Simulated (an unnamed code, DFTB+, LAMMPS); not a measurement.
bcc Fe, bulk modulus

Reference value: 174 GPa (measured, corrected for temperature and zero-point phonon effects, our sources range from 170 to 175; as tabulated in Levämäki et al. (2014), arXiv:1402.3671).

```
level (code)                   value (GPa)  cell (Å³/atom)  error (%)
-----------------------------  -----------  --------------  ---------
MEAM library.meam-Fe (LAMMPS)          167           11.77       -4.0
GFN1-xTB as cut by DFTB+               129           11.49        -26
LDA (unnamed code)                           249           10.40        +43
BLYP (unnamed code)                          165           11.86       -5.2
PBE (unnamed code)                           197           11.34      +13.2
PBEsol (unnamed code)                        224           10.83        +29
revPBE (unnamed code)                        173           11.60       -0.6
RPBE (unnamed code)                          160           11.71       -8.0
PBE-D3(BJ) (unnamed code)                    212           11.05        +22
r²SCAN (unnamed code)                        170           11.77       -2.3
HSE06 (unnamed code)                         166           12.34       -4.6
PBE0 (unnamed code)                          170           12.32       -2.3
```

Leaving aside MEAM library.meam-Fe (such potentials are often fitted to it), GFN1-xTB as cut by DFTB+ (doubt noted below): Once the reference is moved by up to 2.4 % (a margin picked here for doubts on the reference and the settings) and values within 1.7 % count as equal, the nearest can be revPBE (-0.6 %), r²SCAN (-2.3 %) or PBE0 (-2.3 %). Among them LDA (+43 %) misses by most.

Spin-polarised runs: LDA (parallel moments), BLYP (parallel moments), PBE (parallel moments), PBEsol (parallel moments), revPBE (parallel moments), RPBE (parallel moments), PBE-D3(BJ) (parallel moments), r²SCAN (parallel moments), HSE06 (parallel moments), PBE0 (parallel moments). GFN1-xTB as cut by DFTB+: the method was fitted mainly to molecules. GFN1-xTB as cut by DFTB+: this magnet was run without spin. GFN1-xTB as cut by DFTB+: codes differ in how they cut the long-range tail of xTB's charge interaction in a crystal, so the value belongs to this code. Each level is taken at its own relaxed cell. Cutoffs and k meshes differ between the levels. The unnamed code's density-functional and Hartree–Fock values are scalar-relativistic unless marked +SOC, with PAW data made under PBE.

Empirical potentials (MEAM library.meam-Fe) are fitted to chosen data: where that held the value shown, agreement is built in, and what lay outside the fit can be far off.

Differences are worked out from the printed values.

The unnamed code is a first-principles code.
